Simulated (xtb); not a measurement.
xtb input (GFN2-xTB):

```bash
xtb mol.xyz --gfn 2 --sp --chrg -1 --uhf 0
```
mol.xyz:
```
8

C      0.01271391     0.96429296     0.09450453
C      0.74968012    -0.36903942     0.02506042
C     -0.75912986    -0.34917026     0.02530572
H      0.01871361     1.43221813    -0.90372881
H      1.21151338    -0.75423325    -0.89420606
H      1.27979107    -0.73318520     0.91105030
H     -1.29835796    -0.69923418     0.91146945
H     -1.23124509    -0.72206515    -0.89380892
```

Output:

```
-----------------------------------------------------------
     |                   =====================                   |
     |                           x T B                           |
     |                   =====================                   |
     |                         S. Grimme                         |
     |          Mulliken Center for Theoretical Chemistry        |
     |                    University of Bonn                     |
      -----------------------------------------------------------

   xtb is free software: you can redistribute it and/or modify it under
   the terms of the GNU Lesser General Public License as published by
   the Free Software Foundation, either version 3 of the License, or
   (at your option) any later version.

   xtb is distributed in the hope that it will be useful,
   but WITHOUT ANY WARRANTY; without even the implied warranty of
   MERCHANTABILITY or FITNESS FOR A PARTICULAR PURPOSE.  See the
   GNU Lesser General Public License for more details.

   Cite this work as:
   * C. Bannwarth, E. Caldeweyher, S. Ehlert, A. Hansen, P. Pracht,
     J. Seibert, S. Spicher, S. Grimme, WIREs Comput. Mol. Sci., 2020, 11,
     e01493. DOI: 10.1002/wcms.1493

   for GFN2-xTB:
   * C. Bannwarth, S. Ehlert and S. Grimme., J. Chem. Theory Comput., 2019,
     15, 1652-1671. DOI: 10.1021/acs.jctc.8b01176
   for GFN1-xTB:
   * S. Grimme, C. Bannwarth, P. Shushkov, J. Chem. Theory Comput., 2017,
     13, 1989-2009. DOI: 10.1021/acs.jctc.7b00118
   for GFN0-xTB:
   * P. Pracht, E. Caldeweyher, S. Ehlert, S. Grimme, ChemRxiv, 2019, preprint.
     DOI: 10.26434/chemrxiv.8326202.v1
   for GFN-FF:
   * S. Spicher and S. Grimme, Angew. Chem. Int. Ed., 2020, 59, 15665-15673.
     DOI: 10.1002/anie.202004239

   for ALPB and GBSA implicit solvation:
   * S. Ehlert, M. Stahn, S. Spicher, S. Grimme, J. Chem. Theory Comput.,
     2021, 17, 4250-4261. DOI: 10.1021/acs.jctc.1c00471

   for ddCOSMO and CPCM-X implicit solvation:
   * M. Stahn, S. Ehlert, S. Grimme, J. Phys. Chem. A,
     2023, XX, XXXX-XXXX. DOI: 10.1021/acs.jpca.3c04382

   for DFT-D4:
   * E. Caldeweyher, C. Bannwarth and S. Grimme, J. Chem. Phys., 2017,
     147, 034112. DOI: 10.1063/1.4993215
   * E. Caldeweyher, S. Ehlert, A. Hansen, H. Neugebauer, S. Spicher,
     C. Bannwarth and S. Grimme, J. Chem. Phys., 2019, 150, 154122.
     DOI: 10.1063/1.5090222
   * E. Caldeweyher, J.-M. Mewes, S. Ehlert and S. Grimme, Phys. Chem. Chem. Phys.
     2020, 22, 8499-8512. DOI: 10.1039/D0CP00502A

   for sTDA-xTB:
   * S. Grimme and C. Bannwarth, J. Chem. Phys., 2016, 145, 054103.
     DOI: 10.1063/1.4959605

   in the mass-spec context:
   * V. Asgeirsson, C. Bauer and S. Grimme, Chem. Sci., 2017, 8, 4879.
[...]

 SCC (total)                   0 d,  0 h,  0 min,  0.005 sec
 SCC setup                      ...        0 min,  0.000 sec (  2.649%)
 Dispersion                     ...        0 min,  0.000 sec (  1.214%)
 classical contributions        ...        0 min,  0.000 sec (  0.589%)
 integral evaluation            ...        0 min,  0.001 sec ( 12.432%)
 iterations                     ...        0 min,  0.003 sec ( 54.878%)
 molecular gradient             ...        0 min,  0.001 sec ( 23.653%)
 printout                       ...        0 min,  0.000 sec (  4.210%)

         :::::::::::::::::::::::::::::::::::::::::::::::::::::
         ::                     SUMMARY                     ::
         :::::::::::::::::::::::::::::::::::::::::::::::::::::
         :: total energy              -9.019066127641 Eh    ::
         :: gradient norm              0.030800501198 Eh/a0 ::
         :: HOMO-LUMO gap              7.144136657791 eV    ::
         ::.................................................::
         :: SCC energy                -9.141277011114 Eh    ::
         :: -> isotropic ES            0.138154201416 Eh    ::
         :: -> anisotropic ES          0.005937294140 Eh    ::
         :: -> anisotropic XC          0.003815351246 Eh    ::
         :: -> dispersion             -0.004203518636 Eh    ::
         :: repulsion energy           0.122210883474 Eh    ::
         :: add. restraining           0.000000000000 Eh    ::
         :: total charge              -1.000000000000 e     ::
         :::::::::::::::::::::::::::::::::::::::::::::::::::::

           -------------------------------------------------
          |                Property Printout                |
           -------------------------------------------------

    * Orbital Energies and Occupations

         #    Occupation            Energy/Eh            Energy/eV
      -------------------------------------------------------------
         1        2.0000           -0.3649575              -9.9310
         2        2.0000           -0.3232781              -8.7968
         3        2.0000           -0.2871056              -7.8125
         4        2.0000           -0.2725315              -7.4160
         5        2.0000           -0.2194841              -5.9725
         6        2.0000           -0.2191581              -5.9636
         7        2.0000           -0.1486010              -4.0436
         8        2.0000           -0.1297105              -3.5296
         9        2.0000           -0.0421042              -1.1457 (HOMO)
        10                          0.2204380               5.9984 (LUMO)
        11                          0.3400596               9.2535
        12                          0.3449500               9.3866
        13                          0.3616848               9.8419
Note: The following floating-point exceptions are signalling: IEEE_DENORMAL
normal termination of xtb
        14                          0.5024923              13.6735
        15                          0.5231000              14.2343
        16                          0.5368828              14.6093
        17                          0.5398332              14.6896
      -------------------------------------------------------------
                  HL-Gap            0.2625422 Eh            7.1441 eV
             Fermi-level            0.0891669 Eh            2.4264 eV

     #   Z          covCN         q      C6AA      α(0)
     1   6 C        2.873    -0.344    37.822    10.082
     2   6 C        3.799    -0.043    21.352     6.579
     3   6 C        3.799    -0.043    21.352     6.579
     4   1 H        0.923    -0.154     7.885     4.391
     5   1 H        0.923    -0.110     5.939     3.811
     6   1 H        0.924    -0.097     5.473     3.659
     7   1 H        0.924    -0.097     5.473     3.659
     8   1 H        0.923    -0.110     5.939     3.811

 Mol. C6AA /au·bohr⁶  :        767.949653
 Mol. C8AA /au·bohr⁸  :      15764.981836
 Mol. α(0) /au        :         42.570991

Wiberg/Mayer (AO) data.
largest (>0.10) Wiberg bond orders for each atom

 ---------------------------------------------------------------------------
     #   Z sym  total        # sym  WBO       # sym  WBO       # sym  WBO
 ---------------------------------------------------------------------------
     1   6 C    2.919 --     4 H    0.959     3 C    0.954     2 C    0.954
     2   6 C    3.873 --     3 C    0.982     6 H    0.972     5 H    0.961
                             1 C    0.954
     3   6 C    3.873 --     2 C    0.982     7 H    0.972     8 H    0.961
                             1 C    0.954
     4   1 H    0.976 --     1 C    0.959
     5   1 H    0.988 --     2 C    0.961
     6   1 H    0.991 --     2 C    0.972
     7   1 H    0.991 --     3 C    0.972
     8   1 H    0.988 --     3 C    0.961
 ---------------------------------------------------------------------------

Topologies differ in total number of bonds
Writing topology from bond orders to xtbtopo.mol

molecular dipole:
                 x           y           z       tot (Debye)
 q only:       -0.005      -0.413       0.234
   full:       -0.015      -1.126      -0.302       2.964
molecular quadrupole (traceless):
                xx          xy          yy          xz          yz          zz
 q only:       -0.127      -0.011      -1.007       0.011       0.804       1.135
  q+dip:        0.105      -0.037      -2.676      -0.011      -0.880       2.571
   full:        0.559      -0.044      -2.799      -0.015      -1.155       2.240

           -------------------------------------------------
          | TOTAL ENERGY               -9.019066127641 Eh   |
          | GRADIENT NORM               0.030800501198 Eh/α |
          | HOMO-LUMO GAP               7.144136657791 eV   |
           -------------------------------------------------

------------------------------------------------------------------------
------------------------------------------------------------------------
 total:
 SCF:
```
